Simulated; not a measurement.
**Question.** TiPbO₃ (cubic perovskite, Pm-3m) is relaxed with plane-wave PAW LDA. What lattice parameters of the conventional cell result?

**Answer.** a = 3.884 Å.

**Question.** Is it a metal or does it have a gap at this level?

**Answer.** A gap of 1.51 eV.

Measured, for comparison: a (Å) 3.930 [0 K or low temperature; 0 K; as given in D. I. Bilc, R. Orlando, R. Shaltaf et al., Physical Review B (2008), arXiv:0805.0753] against 3.884. The calculation is for a static lattice.

This is a known high-temperature phase of the composition, computed here at zero pressure and temperature. The cell was relaxed with LDA under the symmetry of its start. At this level the phase is dynamically unstable (imaginary phonons). The run is not spin-polarised. Spin–orbit coupling is left out wherever it is not named.

Potentials: the later of the program's two PAW sets.
